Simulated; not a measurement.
CaBr$_{2}$, first-principles data

CaBr2:
```xyz
6
Lattice="6.5869 0.0000 0.0000 0.0000 6.9333 0.0000 0.0000 0.0000 4.3371" Properties=species:S:1:pos:R:3 pbc="T T T"
Ca     0.0000     0.0000     0.0000
Ca     3.2935     3.4667     2.1686
Br     1.7387     2.3399     0.0000
Br     4.8482     4.5934     0.0000
Br     5.0322     1.1268     2.1686
Br     1.5547     5.8066     2.1686
```

Space group Pnnm (No. 58); conventional cell a = 6.5869 Å, b = 6.9333 Å, c = 4.3371 Å, α = β = γ = 90.00°.

Method: the unnamed program at the r²SCAN level (PAW). Geometry: relaxed at this level of theory. Other levels are named where they apply.

### Cell and energy

| Item | Result |
|---|---|
| Volume per atom | 33.01 Å³ |
| Density | 3.35 g/cm³ |
| Formation energy from the elements (no fitted shifts) | -2.31 eV/atom |

### Electronic structure

| Property | Value |
|---|---|
| Band gap | 5.18 eV (smallest direct gap 5.18 eV) |
| Valence-band maximum | on the Γ–X line, 52 % of the way from Γ (k = 0.260, 0.000, 0.000 in fractions of the reciprocal vectors) |
| Conduction-band minimum | at Γ |
| Electron effective mass | 0.52, 1.0, 1.1 mₑ (principal values) |
| Hole effective mass | 1.8, 3.2, 4.0 mₑ (principal values) |

### Mechanics

| Item | Value |
|---|---|
| Bulk modulus (Birch–Murnaghan fit) | 22.6 GPa |
| Pressure derivative B′ | 5.4 |

### Charges

| Property | Value |
|---|---|
| Bader charges | Ca +1.58, Br -0.79 e |

Measured values beside these (the calculation is for a static lattice, so differences also hold thermal and zero-point effects unless the basis says static lattice):

| quantity | measured | r²SCAN | basis and source |
|---|---|---|---|
| ΔH_f (eV/atom) | -2.36 | -2.31 | room temperature; 298 K; as given in Amanda Wang, Ryan Kingsbury, Matthew McDermott et al., Scientific Reports (2021), doi:10.1038/s41598-021-94550-5 |

The workflow started from a Materials Project entry (that database holds measured and hypothetical structures alike); the Crystallography Open Database files this formula in space group No. 58, but the cells were not matched. Its standing as an ambient phase is unchecked. The cell was relaxed with r²SCAN under the symmetry of its start; its stability against distortions is not shown here. The references are the lowest solids computed at this level, not always the standard phases. Scalar-relativistic: spin–orbit coupling is off unless named, which matters more the heavier the elements.

Potentials: the later of the program's two PAW sets.
